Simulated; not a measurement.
## Computed properties of NiSb

NiSb:
```
CELL_PARAMETERS angstrom
      3.91427     0.00000     0.00000
     -1.95713     3.38986     0.00000
      0.00000     0.00000     5.07411
ATOMIC_POSITIONS crystal
  Ni 0.00000 0.00000 0.00000
  Ni 0.00000 0.00000 0.50000
  Sb 0.33333 0.66667 0.25000
  Sb 0.66667 0.33333 0.75000
```

Space group P6_3/mmc (No. 194), NiAs type; conventional cell a = b = 3.914 Å, c = 5.074 Å, α = β = 90.00°, γ = 120.00°.

Method: PBEsol (plane waves, PAW). Structure relaxed to zero pressure with the same functional. Other levels are named where they apply.

Cell and energy:

| Item | Value |
|---|---|
| Volume per atom | 16.83 Å³ |
| Density | 8.90 g/cm³ |
| Formation energy from the elements (no fitted shifts) | -310 meV/atom |

Electronic structure:

| Property | Value |
|---|---|
| Electronic character | metallic (no gap) |
| Density of states at the Fermi level | 0.49 states/eV per atom (mean over ±0.08 eV) |
| Gap with spin–orbit coupling | none (metallic) |

Magnetism:

| Property | Result |
|---|---|
| Magnetic order | non-magnetic (starting moments vanished) |

Mechanics:

| Quantity | Result |
|---|---|
| Bulk modulus (Birch–Murnaghan fit) | 131 GPa |
| Pressure derivative B′ | 4.9 |
| Elastic constants (relaxed ions, GPa) | C11 = 197, C12 = 105, C13 = 90.3, C33 = 204, C44 = 69.8 |
| Mechanical stability | stable (all eigenvalues of C positive) |
| Hill bulk and shear moduli | 130 and 56.9 GPa |
| Young's modulus | 149 GPa |
| Poisson's ratio | 0.31 |
| Debye temperature from the elastic constants | 328 K |

Phonons:

| Property | Value |
|---|---|
| Highest zone-centre frequency | 32.9 meV |
| Zone-centre stability | no imaginary mode at Γ |

Measured values beside these (the calculation is for a static lattice, so differences also hold thermal and zero-point effects unless the basis says static lattice):

| quantity | measured | PBEsol | basis and source |
|---|---|---|---|
| ΔH_f (eV/atom) | -0.34 | -0.31 | room temperature; 298 K; sources disagree; as given in Yubo Zhang, Daniil A. Kitchaev, Julia Yang et al., npj Computational Materials (2018), doi:10.1038/s41524-018-0065-z |

Symmetry was held in the PBEsol relaxation. The workflow began spin-polarised and lost its moments. As this level gives no gap, shear constants depend on the k-mesh and smearing (Fermi–Dirac, 0.1 eV here). As this level gives no gap, phonon frequencies hold no LO–TO term and depend on the k-mesh and smearing (Fermi–Dirac, 0.1 eV here). On the denser mesh and wider smearing of the elastic run this cell carries a stress of 0.3 GPa. The references are the lowest solids computed at this level, not always the standard phases. Scalar-relativistic: spin–orbit coupling is off unless named, which matters more the heavier the elements.

Potentials: the later of the program's two PAW sets.
